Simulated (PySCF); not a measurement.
**Towards the basis-set limit for P₂**

What constants does extrapolated CCSD(T) give for P₂, and what does each step add?

Program: PySCF 2.14.0. Level of theory: CCSD(T) on RHF, no relativity in the base curves; scalar relativity is added as a correction. These are calculated values, not measurements.

### Step 1. The job

```yaml
molecule: P₂
state: singlet, unpaired electrons none
smaller_basis: P cc-pV(T+d)Z
larger_basis: P cc-pV(Q+d)Z
frozen_core_orbitals: 10
extrapolation: correlation as n⁻³ (n = 3, 4), Hartree–Fock as (n+1)·exp(−9√n)
corrections: core–valence correlation, scalar relativity
distances_Å: 1.6643, 1.7399, 1.8156, 1.8912, 1.9669, 2.0614, 2.1560
masses_u: 30.9738, 30.9738
dissociation_limit: P + P
```

On the command line:

```console
$ OMP_NUM_THREADS=4 python comp.py task.json out
```

### Step 2. Coupled cluster at each distance

What does the calculation give? Wanted: for each run, Re; ωe; ωexe; αe; De.

The runs gave:

```tsv
level	Re (Å)	ωe (cm⁻¹)	ωexe (cm⁻¹)	αe (cm⁻¹)	De (eV)
CCSD(T)/cc-pVTZ(-PP)	1.9097	773.5	2.74	0.00142	4.565
CCSD(T)/cc-pVQZ(-PP)	1.9019	783.3	2.73	0.00142	4.838
HF/CBS	1.8498	914.1	2.08	0.00111	1.715
MP2/CBS	1.9098	746.8	3.62	0.00168	5.147
CCSD/CBS	1.8818	828.0	2.48	0.00131	4.614
CCSD(T)/CBS	1.8972	790.8	2.72	0.00141	5.021
CCSD(T)/CBS+CV	1.8923	794.9	2.71	0.00141	5.059
CCSD(T)/CBS+CV+SR	1.8918	793.6	2.70	0.00141	5.049
```

Differences from the measured constants:

```tsv
level	Re (mÅ)	ωe (%)
CCSD(T)/cc-pVTZ(-PP)	+16	-0.9
CCSD(T)/cc-pVQZ(-PP)	+9	+0.3
HF/CBS	-44	+17.1
MP2/CBS	+16	-4.3
CCSD/CBS	-12	+6.0
CCSD(T)/CBS	+4	+1.3
CCSD(T)/CBS+CV	-1	+1.8
CCSD(T)/CBS+CV+SR	-2	+1.6
```

The last step gives Re = 1.8918 Å, ωe = 793.6 cm⁻¹ and De = 5.049 eV; the smaller basis alone is off from it by +17.9 mÅ and -0.48 eV. Near the minimum the mean field binds by 1.68 eV and correlation adds 3.34 eV of binding. Measured (Huber and Herzberg, Constants of Diatomic Molecules, 1979): Re = 1.8934 Å, ωe = 780.77 cm⁻¹, so the last step misses by -1.6 mÅ and +12.9 cm⁻¹. T1 is 0.017. Spin–orbit coupling and excitations beyond (T) are left out.

**Sources of the measured values.**

Huber and Herzberg, Constants of Diatomic Molecules, 1979 reports, for the gas: bond length Re 1.8934 Å; harmonic wavenumber ωe 780.77 cm⁻¹.
